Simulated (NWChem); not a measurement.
# N2 (nitrogen): M06-2X/cc-pVTZ

Aim: a structure relaxation of N2 (nitrogen). 

The calculation is run with NWChem 7.3.0.

4 further runs of the same task are left out: 1 that didn't finish, 3 set aside as unsound or not needed.

**What was measured.**

Huber and Herzberg, Constants of Diatomic Molecules quotes, for the gas: bond length 1.09769 Å.

The results are compared with them further down.

**1. The structure to begin with**

The species is N2 (2 atoms), meant as a singlet with charge 0. SMILES: `N#N`. The shape is that of a PBE0-D4/def2-TZVP optimisation. The run starts from this shape.

Bond lengths: N1–N2 1.090 Å.

**2. A structure relaxation at M06-2X/cc-pVTZ**

m1.nw

```
start m1
memory stack 880 mb heap 220 mb global 1100 mb
charge 0

geometry units angstrom
   N     0.465500   -0.150300    0.239800
   N    -0.465500    0.150300   -0.239800
end

basis spherical bse
   * library cc-pVTZ
end

dft
   xc m06-2x
   grid lebedev 50 8
   convergence energy 1e-08
   maxiter 100
   mulliken
   noprint "final vectors analysis"
end

driver
   tight
   maxiter 40
end

task dft optimize
```

Run with:

```console
$ nwchem m1.nw > m1.out
```

Log:

```text
[...]
 Group name             D4h
[...]
          Wavefunction type:  closed shell.
          No. of atoms     :     2
          No. of electrons :    14
[...]
          Charge           :     0
          Spin multiplicity:     1
[...]
          AO basis - number of functions:    60
[...]
              XC Information
              --------------
                       M06-2X Method XC Functional
                     Hartree-Fock (Exact) Exchange  0.540
                        M06-2X Exchange Functional  1.000
                      M06-2X Correlation Potential  1.000
[...]
 d= 0,ls=0.0,diis     1   -109.5190934157 -1.33D+02  3.06D-03  1.71D-01     0.8
[...]
         Total DFT energy =     -109.532918768085
[...]
  wavefunction    = closed shell
[...]
@    0    -109.53291877  0.0D+00  0.00896  0.00896  0.00000  0.00000      4.1
[...]
         Total DFT energy =     -109.532884100907
[...]
         Total DFT energy =     -109.532942717675
[...]
@    1    -109.53294272 -2.4D-05  0.00006  0.00006  0.00153  0.00265      7.6
[...]
 d= 0,ls=0.0,diis     2   -109.5329427188 -2.86D-10  1.70D-07  4.88D-10     8.1
         Total DFT energy =     -109.532942718812
      One electron energy =     -194.958153988768
           Coulomb energy =       75.241869743199
    Exchange-Corr. energy =      -13.676783427315
 Nuclear repulsion energy =       23.860124954072
[...]
      Total Density - Mulliken Population Analysis
     ---------------------------------------------
    Atom       Charge   Shell Charges
 -----------   ------   -------------------------------------------------------
    1 N    7     7.00   1.95  0.24  0.97  0.62  0.96  1.54  0.63  0.02  0.05  0.01
    2 N    7     7.00   1.95  0.24  0.97  0.62  0.96  1.54  0.63  0.02  0.05  0.01
[...]
         Total DFT energy =   -109.532942718812
[...]
                         DFT ENERGY GRADIENTS
    atom               coordinates                        gradient
                 x          y          z           x          y          z
   1 N       0.000000   0.000000   1.026818    0.000000   0.000000   0.000000
   2 N       0.000000   0.000000  -1.026818    0.000000   0.000000  -0.000000
[...]
@    2    -109.53294272 -1.1D-09  0.00000  0.00000  0.00001  0.00002      9.1
[...]
      Optimization converged
[...]
@    2    -109.53294272 -1.1D-09  0.00000  0.00000  0.00001  0.00002      9.1
[...]
```

Run time: 10 s. Hardware: 1 thread of AMD EPYC 7R43 (Zen 3), shared host; peak memory 0.11 GiB.

Step by step:

| step | energy from the first frame kept (eV) |
| --- | --- |
| 0 | 0.0000 |
| 1 | -0.0007 |
| 2 | -0.0007 |

After the run. Bond lengths: N1–N2 1.087 Å.

**3. What came out**

Level: M06-2X/cc-pVTZ.

| quantity | value |
| --- | --- |
| total energy at the end | -109.53294 Eh |
| dipole moment | 0.00 D |
| bond length | 1.087 Å |

At the final geometry: Bond lengths: N1–N2 1.087 Å. The optimisation took 3 steps and changed the energy by -0.001 eV. The measured bond length is 1.098 Å (Huber and Herzberg, Constants of Diatomic Molecules); the computed value is 0.011 Å (1.0 %) too low.
